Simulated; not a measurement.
**CPCl+ (doublet): trial inputs and their diagnosis**

2 inputs are run for CPCl+ (doublet) as typed; the log has to tell whether the result can be used and what must change.

Program: an electronic-structure code, Gaussian basis. Level of theory: the settings change from run to run. These are calculated values, not measurements.

14 further runs of the same task are left out: 8 that didn't finish, 6 set aside as unsound or not needed.

### 1 The geometry

The geometry is a PBE0/def2-TZVP stationary point (not a proven minimum) of the parent state, kept for this charge and spin.

3 atoms, charge 1, spin multiplicity 2.

Atoms are counted from 1 here; the program's logs count them from 0.

Bond lengths: Cl1–C2 1.627 Å, C2–P3 1.541 Å. Angles: Cl1–C2–P3 180.0°.

### 2 Input 1

File in.yaml:

```yaml
crystal:
  periodic: [false, false, false]
  atoms:
    - {symbol: Cl, position_ang: [0.000000, 0.000000, 1.598400]}
    - {symbol: C, position_ang: [0.000000, 0.000000, -0.028700]}
    - {symbol: P, position_ang: [0.000000, 0.000000, -1.569700]}
basis:
  gaussian: {orbitals: STO-3G, point_charges: [{charge: 1.00, position_ang: [3.652, -0.481, -0.729]}]}
total_charge: 1
magnetization: {spin_polarized: false, initial_magnetization: 1}
correlation: {active_space: {window: {electrons: 1, orbitals: 2}, fixed_orbitals: true, states: [{multiplicity: 2, weights: [0.5, 0.5, 0.5, 1]}], root: 2}}
output: {forces: true}
```

Command:

```console
> dft run in.yaml --threads 1 --pin off --events-out ev --progress --plain --max-ram 2393MiB
```

Output:

```text
Functional definition: HF
  name "HF"
  cite "Fock, Z. Phys. 61, 126 (1930) doi:10.1007/BF01340294"
  parent pbe
  exchange = exact_x
  correlation = 0
394 factors; integrals over basis functions are off by at most 2.9e-8 eV
mean field evaluation 1: about -22540.8373 eV, gradient 1.5e1 eV
mean field evaluation 2: about -22540.8742 eV, gradient 1.5e1 eV
mean field evaluation 4: about -22542.0642 eV, gradient 1.7e0 eV
mean field evaluation 8: about -22542.0925 eV, gradient 8.8e-4 eV
mean field evaluation 16: about -22542.0901 eV, gradient 2.0e-1 eV
mean field evaluation 32: about -22542.0927 eV, gradient 4.5e-2 eV
mean field -22542.09198865 eV, -828.4066010040 hartree, gradient 2.3e-6 eV, S^2 0.750000; 5 other end points of the search recorded, 0 dependent functions left out
reference -22542.09198865 eV, -828.4066010040 hartree; 19, 18 occupied and 4, 5 virtual orbitals, 394 factors
Error: 4 states are sought, and the space of determinants holds 2 states of this symmetry and spin
```

Run time: 0.3 s. Hardware: 1 thread of Arm Neoverse V2, shared host.

**Diagnosis.** The run stopped with an error. It says: «4 states are sought, and the space of determinants holds 2 states of this symmetry and spin». Cure: ask for fewer states or enlarge the space.

### 3 Input 2

File in.yaml:

```yaml
crystal:
  periodic: [false, false, false]
  atoms:
    - {symbol: Cl, position_ang: [0.000000, 0.000000, 1.598400]}
    - {symbol: C, position_ang: [0.000000, 0.000000, -0.028700]}
    - {symbol: P, position_ang: [0.000000, 0.000000, -1.569700]}
basis:
  gaussian: {orbitals: cc-pVDZ}
total_charge: 1
magnetization: {spin_polarized: false, initial_magnetization: 1}
correlation: {method: sc_nevpt2, electrons: outside_noble_gas, active_space: {window: {electrons: 2, orbitals: 200}}}
accuracy: high
```

Launched as before.

Output:

```text
Functional definition: HF
  name "HF"
  cite "Fock, Z. Phys. 61, 126 (1930) doi:10.1007/BF01340294"
  parent pbe
  exchange = exact_x
  correlation = 0
1003 factors; integrals over basis functions are off by at most 3.2e-9 eV
mean field evaluation 1: about -22793.6726 eV, gradient 1.9e1 eV
mean field evaluation 2: about -22793.6817 eV, gradient 1.9e1 eV
mean field evaluation 4: about -22795.0706 eV, gradient 2.8e0 eV
mean field evaluation 8: about -22795.1387 eV, gradient 2.0e-1 eV
mean field evaluation 16: about -22795.1330 eV, gradient 1.3e0 eV
mean field evaluation 32: about -22792.1221 eV, gradient 1.8e0 eV
mean field -22795.13910102 eV, -837.7059108624 hartree, gradient 1.3e-8 eV, S^2 0.750000; 4 other end points of the search recorded, 0 dependent functions left out
reference -22795.13910102 eV, -837.7059108624 hartree; 19, 18 occupied and 31, 32 virtual orbitals, 1003 factors
Error: 2 electrons in 200 orbitals form no window around the highest filled level of the reference
```

Wall time 1.4 s (1 thread of Arm Neoverse V2, shared host).

Diagnosis: The run stopped with an error. The active window can't be built from these electrons and orbitals. To mend it, choose counts that fit the spin, the electrons and the basis.

### 4 How the runs ended

| input | level | ended | cause | time |
| --- | --- | --- | --- | --- |
| 1 | CASCI(1,2)/STO-3G | stopped by an error | 4 states are sought, and the space of determinants holds 2 states of this symmetry and spin | 0.3 s |
| 2 | NEVPT2(2,200)/cc-pVDZ | stopped by an error | the active window can't be built from these electrons and orbitals | 1.4 s |

2 stopped by an error.
